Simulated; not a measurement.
# H3S+ (singlet): correlated methods under varied settings at distance S1–H2 = 1.091 Å

Aim: run H3S+ (singlet) at one geometry under a spread of methods and options, and see what each costs and gives.

Computed with an electronic-structure code, Gaussian basis. Level: the settings change from run to run.

13 further runs of the same task are left out: 12 that didn't finish, 1 set aside as unsound or not needed.

## 1. The system

The geometry derives from a PBE0/def2-TZVP stationary point (not a proven minimum). One bond is set to the value named and the two fragments are kept rigid.

4 atoms, charge 1, spin multiplicity 1.

Atoms are counted from 1 here; the program's logs count them from 0.

Bond lengths: S1–H2 1.091 Å, S1–H3 1.357 Å, S1–H4 1.357 Å. Angles: H2–S1–H3 94.1°, H2–S1–H4 94.1°, H3–S1–H4 94.1°.

Coordinates:

```xyz
4
H3S
S     0.0068    0.0001   -0.0583
H     0.9257    0.0098    0.5297
H    -0.5817    0.9875    0.6631
H    -0.5606   -0.9998    0.6630
```

## 2. CCSD/def2-SVP

Contents of in.yaml:

```yaml
crystal:
  periodic: [false, false, false]
  atoms:
    - {symbol: S, position_ang: [0.006809, 0.000075, -0.058336]}
    - {symbol: H, position_ang: [0.925690, 0.009845, 0.529748]}
    - {symbol: H, position_ang: [-0.581739, 0.987530, 0.663077]}
    - {symbol: H, position_ang: [-0.560558, -0.999758, 0.662997]}
basis:
  gaussian: {orbitals: def2-SVP, fitting: {mean_field: def2-universal-jkfit}, point_charges: [{charge: 1.00, position_ang: [3.547, 0.068, 0.147]}]}
total_charge: 1
magnetization: {spin_polarized: false}
hamiltonian: {xc: {name: PBE0}}
correlation: {method: ccsd, electrons: outside_noble_gas}
```

On the command line:

```
dft run in.yaml --threads 1 --pin off --events-out ev --progress --plain --max-ram 2393MiB
```

Log:

```text
Functional definition: PBE0
  name "PBE0"
  cite "Adamo & Barone, J. Chem. Phys. 110, 6158 (1999) doi:10.1063/1.478522"
  cite "Perdew, Burke & Ernzerhof, Phys. Rev. Lett. 77, 3865 (1996) doi:10.1103/PhysRevLett.77.3865"
  parent pbe
  parameter a = 0.25
  parameter kappa = 0.804
  parameter beta = 0.06672455060314922
  exchange = (1 - a)*pbe_x(kappa = kappa, mu = beta*pi^2/3) + a*exact_x
  correlation = pbe_c(beta = beta)
182 factors; integrals over basis functions are off by at most 3.3e-1 eV
mean field evaluation 1: about -10861.1896 eV, gradient 2.3e1 eV
mean field evaluation 2: about -10861.1890 eV, gradient 2.3e1 eV
mean field evaluation 4: about -10862.7029 eV, gradient 1.0e0 eV
mean field evaluation 8: about -10862.7063 eV, gradient 8.6e-4 eV
mean field -10862.70626578 eV, -399.1970922607 hartree, gradient 2.4e-6 eV, S^2 0.000000; 0 other end points of the search recorded, 0 dependent functions left out
5 core orbitals not correlated: weight in the atoms' cores, before any rotation towards them, 1.000 or more for the frozen orbitals, at most 0.000 for the correlated occupied ones
reference -10847.59748524 eV, -398.6418548171 hartree; 4, 4 occupied and 24, 24 virtual orbitals, 182 factors
second order -4.05116344 eV of doubles, -0.07921438 eV of singles
cycle   1  -4.59281760 eV  change   -4.7e-1 eV  update   4.1e-2
cycle   2  -4.73567670 eV  change   -1.4e-1 eV  update   1.3e-2
cycle   3  -4.74344115 eV  change   -7.8e-3 eV  update   2.7e-3
cycle   4  -4.74337783 eV  change    6.3e-5 eV  update   6.2e-4
cycle   5  -4.74320764 eV  change    1.7e-4 eV  update   1.7e-4
cycle   6  -4.74323294 eV  change   -2.5e-5 eV  update   5.2e-5
cycle   7  -4.74323031 eV  change    2.6e-6 eV  update   1.2e-5
cycle   8  -4.74322768 eV  change    2.6e-6 eV  update   2.9e-6
Total energy: -10852.34071293 eV, -398.8161652193 hartree
```

Wall time 1 s (1 thread of AMD EPYC, shared host).

From the report: correlation -4.7432 eV; T1 0.008; largest double amplitude 0.05. The orbitals are Kohn-Sham ones, so correlation energy and T1 don't compare with those on Hartree-Fock orbitals.

## 3. NEVPT2(4,3)/cc-pVDZ

Contents of in.yaml:

```yaml
crystal:
  periodic: [false, false, false]
  atoms:
    - {symbol: S, position_ang: [0.006809, 0.000075, -0.058336]}
    - {symbol: H, position_ang: [0.925690, 0.009845, 0.529748]}
    - {symbol: H, position_ang: [-0.581739, 0.987530, 0.663077]}
    - {symbol: H, position_ang: [-0.560558, -0.999758, 0.662997]}
basis:
  gaussian: {orbitals: cc-pVDZ}
total_charge: 1
correlation: {method: sc_nevpt2, electrons: valence, active_space: {window: {electrons: 4, orbitals: 3}}}
output: {forces: true}
```

Same command.

Log:

```text
Functional definition: HF
  name "HF"
  cite "Fock, Z. Phys. 61, 126 (1930) doi:10.1007/BF01340294"
  parent pbe
  exchange = exact_x
  correlation = 0
320 factors; integrals over basis functions are off by at most 1.1e-3 eV
mean field evaluation 1: about -10854.1620 eV, gradient 1.5e1 eV
mean field evaluation 2: about -10854.1666 eV, gradient 1.5e1 eV
mean field evaluation 4: about -10855.0823 eV, gradient 1.4e0 eV
mean field evaluation 8: about -10855.0945 eV, gradient 6.9e-4 eV
mean field -10855.09447044 eV, -398.9173639414 hartree, gradient 5.9e-6 eV, S^2 0.000000; 0 other end points of the search recorded, 0 dependent functions left out
reference -10855.09447044 eV, -398.9173639414 hartree; 9, 9 occupied and 24, 24 virtual orbitals, 320 factors
state -10855.55174201 eV, -398.9341683616 hartree
state -10855.55174201 eV, -398.9341683616 hartree; corrected -10858.91160987 eV, -399.0576412282 hartree
the calculation of the forces begins
WARN: the results are in doubt because the forces break the atoms' symmetry
Total energy: -10858.91160987 eV, -399.0576412282 hartree
Atom 0 at     0.006809     0.000075    -0.058336 Å, force   -12.263871    -0.393679    -7.927640 eV/Å
Atom 1 at     0.925690     0.009845     0.529748 Å, force    12.521364     0.194173     7.857653 eV/Å
Atom 2 at    -0.581739     0.987530     0.663077 Å, force    -0.161331     0.285959     0.126468 eV/Å
Atom 3 at    -0.560558    -0.999758     0.662997 Å, force    -0.096162    -0.086453    -0.056482 eV/Å
Dipole moment:    -0.048804    -0.006290     0.344616 e Å
In doubt: the forces break the atoms' symmetry
```

Wall time 2.4 s (1 thread of AMD EPYC, shared host).

From the report: 9 determinants; active occupations 2.00, 1.98, 0.02. The program marks this result as in doubt; its last lines say why.

## 4. CCSDTQ on RHF/STO-3G

in.yaml, as its differences from that of step 3:

```diff
@@ -8,5 +8,8 @@
 basis:
-  gaussian: {orbitals: cc-pVDZ}
+  gaussian: {orbitals: STO-3G}
 total_charge: 1
-correlation: {method: sc_nevpt2, electrons: valence, active_space: {window: {electrons: 4, orbitals: 3}}}
+magnetization: {spin_polarized: false}
+hamiltonian: {pseudopotentials: {relativity: none}}
+correlation: {method: ccsdtq, electrons: valence, diis_vectors: 12}
+scf: {lower_state_search: off}
 output: {forces: true}
```

Same command.

Log:

```text
Functional definition: HF
  name "HF"
  cite "Fock, Z. Phys. 61, 126 (1930) doi:10.1007/BF01340294"
  parent pbe
  exchange = exact_x
  correlation = 0
these checks for a lower state are left out or cut short: starts, cluster_reference, orbital_swaps, neighbouring_geometries, increment
181 factors; integrals over basis functions are off by at most 3.0e-8 eV
mean field evaluation 1: about -10737.2002 eV, gradient 8.3e0 eV
mean field evaluation 2: about -10737.2075 eV, gradient 8.4e0 eV
mean field evaluation 4: about -10737.5004 eV, gradient 1.9e-1 eV
mean field evaluation 8: about -10737.5004 eV, gradient 4.3e-6 eV
mean field -10737.50042983 eV, -394.5958626571 hartree, gradient 4.3e-6 eV, S^2 0.000000; 0 other end points of the search recorded, 0 dependent functions left out
5 core orbitals not correlated: weight in the atoms' cores, before any rotation towards them, 1.000 or more for the frozen orbitals, at most 0.000 for the correlated occupied ones
reference -10737.50042983 eV, -394.5958626571 hartree; 4, 4 occupied and 3, 3 virtual orbitals, 181 factors
second order -1.01510290 eV of doubles, -0.00000000 eV of singles
cycle   1  -1.32049692 eV  change   -3.1e-1 eV  update   4.4e-2
cycle   2  -1.48804300 eV  change   -1.7e-1 eV  update   1.7e-2
cycle   3  -1.49035232 eV  change   -2.3e-3 eV  update   2.1e-3
cycle   4  -1.49069293 eV  change   -3.4e-4 eV  update   4.0e-4
cycle   5  -1.49049226 eV  change    2.0e-4 eV  update   7.1e-5
cycle   6  -1.49052087 eV  change   -2.9e-5 eV  update   1.7e-5
cycle   7  -1.49051684 eV  change    4.0e-6 eV  update   2.8e-6
cycle   8  -1.49051535 eV  change    1.5e-6 eV  update   8.1e-7
cycle   9  -1.49051583 eV  change   -4.8e-7 eV  update   1.2e-7
the calculation of the forces begins
Total energy: -10738.99094567 eV, -394.6506381037 hartree
Atom 0 at     0.006809     0.000075    -0.058336 Å, force   -14.748142    -0.156765   -10.530435 eV/Å
Atom 1 at     0.925690     0.009845     0.529748 Å, force    15.589066     0.165758     9.785428 eV/Å
Atom 2 at    -0.581739     0.987530     0.663077 Å, force    -0.427955     0.698565     0.372532 eV/Å
Atom 3 at    -0.560558    -0.999758     0.662997 Å, force    -0.412969    -0.707557     0.372475 eV/Å
Dipole moment:    -0.058569    -0.000641     0.409391 e Å
Checks for a lower state left out: starts, cluster_reference, orbital_swaps, neighbouring_geometries, increment
```

It took 2.1 s on 1 thread of AMD EPYC, shared host.

From the report: correlation -1.4905 eV; T1 0.005; largest double amplitude 0.09.

## 5. NEVPT4(SD)(4,2)/cc-pVDZ

Contents of in.yaml:

```yaml
crystal:
  periodic: [false, false, false]
  atoms:
    - {symbol: S, position_ang: [0.006809, 0.000075, -0.058336]}
    - {symbol: H, position_ang: [0.925690, 0.009845, 0.529748]}
    - {symbol: H, position_ang: [-0.581739, 0.987530, 0.663077]}
    - {symbol: H, position_ang: [-0.560558, -0.999758, 0.662997]}
basis:
  gaussian: {orbitals: cc-pVDZ}
total_charge: 1
correlation: {method: fic_nevpt4_sd, electrons: outside_noble_gas, active_space: {window: {electrons: 4, orbitals: 2}}}
scf: {lower_state_search: full}
```

Same command.

Log:

```text
Functional definition: HF
  name "HF"
  cite "Fock, Z. Phys. 61, 126 (1930) doi:10.1007/BF01340294"
  parent pbe
  exchange = exact_x
  correlation = 0
320 factors; integrals over basis functions are off by at most 1.1e-3 eV
mean field evaluation 1: about -10854.1620 eV, gradient 1.5e1 eV
mean field evaluation 2: about -10854.1666 eV, gradient 1.5e1 eV
mean field evaluation 4: about -10855.0823 eV, gradient 1.4e0 eV
mean field evaluation 8: about -10855.0945 eV, gradient 6.9e-4 eV
mean field -10855.09447044 eV, -398.9173639414 hartree, gradient 5.9e-6 eV, S^2 0.000000; 0 other end points of the search recorded, 0 dependent functions left out
reference -10855.09447044 eV, -398.9173639414 hartree; 9, 9 occupied and 24, 24 virtual orbitals, 320 factors
state -10855.09447044 eV, -398.9173639414 hartree
state -10855.09447044 eV, -398.9173639414 hartree; corrected -10859.72760514 eV, -399.0876285013 hartree
WARN: 2 active orbitals are nearly empty or full. The corrections depend on them more than the energy does, and are more stable in an active space without them
Total energy: -10859.72760514 eV, -399.0876285013 hartree
```

Wall time 1.4 s (1 thread of AMD EPYC, shared host).

From the report: 1 determinant; active occupations 2.00, 2.00. 

## 6. CCSD/def2-mTZVP

Contents of in.yaml:

```yaml
crystal:
  periodic: [false, false, false]
  atoms:
    - {symbol: S, position_ang: [0.006809, 0.000075, -0.058336]}
    - {symbol: H, position_ang: [0.925690, 0.009845, 0.529748]}
    - {symbol: H, position_ang: [-0.581739, 0.987530, 0.663077]}
    - {symbol: H, position_ang: [-0.560558, -0.999758, 0.662997]}
basis:
  gaussian: {orbitals: def2-mTZVP}
total_charge: 1
magnetization: {spin_polarized: true, initial_magnetization: 0}
hamiltonian: {xc: {name: PBE}}
correlation: {method: ccsd, electrons: outside_noble_gas}
accuracy: high
scf: {lower_state_search: off}
```

The command is unchanged.

Log:

```text
Functional definition: PBE
  name "PBE"
  cite "Perdew, Burke & Ernzerhof, Phys. Rev. Lett. 77, 3865 (1996) doi:10.1103/PhysRevLett.77.3865"
  parent pbe
  parameter kappa = 0.804
  parameter beta = 0.06672455060314922
  exchange = pbe_x(kappa = kappa, mu = beta*pi^2/3)
  correlation = pbe_c(beta = beta)
these checks for a lower state are left out or cut short: stability, starts, cluster_reference, orbital_swaps, neighbouring_geometries, increment
566 factors; integrals over basis functions are off by at most 3.5e-9 eV
mean field evaluation 1: about -10866.4669 eV, gradient 2.3e1 eV
mean field evaluation 2: about -10866.4536 eV, gradient 2.3e1 eV
mean field evaluation 4: about -10869.0572 eV, gradient 2.3e0 eV
mean field evaluation 8: about -10869.0913 eV, gradient 1.5e-2 eV
mean field evaluation 16: about -10869.0913 eV, gradient 1.6e-8 eV
mean field -10869.09127973 eV, -399.4317371953 hartree, gradient 6.7e-9 eV, S^2 0.000000; 0 other end points of the search recorded, 0 dependent functions left out
5 core orbitals not correlated: weight in the atoms' cores, before any rotation towards them, 1.000 or more for the frozen orbitals, at most 0.000 for the correlated occupied ones
reference -10854.75450224 eV, -398.9048703404 hartree; 4, 4 occupied and 22, 22 virtual orbitals, 566 factors
second order -3.62921557 eV of doubles, -0.14337436 eV of singles
cycle   1  -4.15539508 eV  change   -3.9e-1 eV  update   4.4e-2
cycle   2  -4.29154106 eV  change   -1.4e-1 eV  update   1.4e-2
cycle   3  -4.30494157 eV  change   -1.3e-2 eV  update   3.1e-3
cycle   4  -4.30489311 eV  change    4.8e-5 eV  update   6.4e-4
cycle   5  -4.30478811 eV  change    1.0e-4 eV  update   1.7e-4
cycle   6  -4.30477736 eV  change    1.1e-5 eV  update   4.6e-5
cycle   7  -4.30478109 eV  change   -3.7e-6 eV  update   1.1e-5
cycle   8  -4.30478085 eV  change    2.4e-7 eV  update   2.7e-6
cycle   9  -4.30478053 eV  change    3.2e-7 eV  update   6.1e-7
cycle  10  -4.30478072 eV  change   -1.9e-7 eV  update   1.4e-7
cycle  11  -4.30478073 eV  change   -1.3e-8 eV  update   3.5e-8
cycle  12  -4.30478075 eV  change   -1.0e-8 eV  update   1.5e-8
cycle  13  -4.30478075 eV  change   -2.8e-9 eV  update   9.2e-9
cycle  14  -4.30478062 eV  change    1.3e-7 eV  update   6.4e-8
cycle  15  -4.30478060 eV  change    1.8e-8 eV  update   1.9e-8
cycle  16  -4.30478060 eV  change   -6.6e-9 eV  update   4.4e-9
cycle  17  -4.30478061 eV  change   -2.0e-9 eV  update   1.2e-9
cycle  18  -4.30478061 eV  change  -5.3e-10 eV  update  2.9e-10
Total energy: -10859.05928285 eV, -399.0630681098 hartree
Checks for a lower state left out: stability, starts, cluster_reference, orbital_swaps, neighbouring_geometries, increment
```

Run time: 3 s. Hardware: 1 thread of AMD EPYC, shared host.

From the report: ⟨S²⟩ of the determinant 0.000 (pure singlet: 0.00); correlation -4.3048 eV; T1 0.009; largest double amplitude 0.05. The orbitals are Kohn-Sham ones, so correlation energy and T1 don't compare with those on Hartree-Fock orbitals.

(Part 1 of 2 ends here.)
